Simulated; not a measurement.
According to DFT-r²SCAN with PAW potentials, CdIn$_{2}$Te$_{4}$ in the tetragonal phase (I-4; Cd on 2a, In on 2b, In on 2d, Te on 8g) relaxes to a = 6.361 Å, c = 12.581 Å. Cd has 4 nearest neighbours from 2.85 Å (tetrahedral); In on 2b has 4 nearest neighbours from 2.82 Å (tetrahedral); In on 2d has 4 nearest neighbours from 2.82 Å (tetrahedral); Te has 3 nearest neighbours from 2.82 Å (trigonal pyramidal). Its formation energy from the elements is -0.51 eV/atom, with no fitted shifts.

The Kohn–Sham gap is 1.35 eV (direct). The valence maximum lies at Γ and the conduction minimum at Γ.

Measured, for comparison: gap (eV) 1.26 [temperature not stated; as given in Sangtae Kim, Miso Lee, Changho Hong et al., Scientific Data (2020), doi:10.1038/s41597-020-00723-8] against 1.35 (no spin–orbit coupling). The calculation is for a static lattice.

The first step of the workflow began from a Materials Project structure, measured or hypothetical; the Crystallography Open Database files this formula in space group No. 82, but the cells were not matched. Its standing as an ambient phase is unchecked. The cell was relaxed with r²SCAN under the symmetry of its start; whether a distortion lowers the energy is not shown. The references are the lowest solids computed at this level, not always the standard phases. Scalar-relativistic: spin–orbit coupling is off unless named, which matters more the heavier the elements.

Potentials: the later of the program's two PAW sets.
